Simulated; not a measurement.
Task: Rh (fcc (Cu type), Fm-3m) is relaxed with PBEsol in a plane-wave PAW code. What lattice parameters of the conventional cell result?

Result: a = 3.780 Å.

Measured, for comparison: a (Å) 3.794 [static lattice; 0 K; as given in Daniel Mejia-Rodriguez, S. B. Trickey, Physical review. B. (2018), arXiv:1807.09216] against 3.780. The calculation is for a static lattice.

The cell was relaxed with PBEsol under the symmetry of its start. The run is not spin-polarised.

Potentials: the later of the program's two PAW sets.
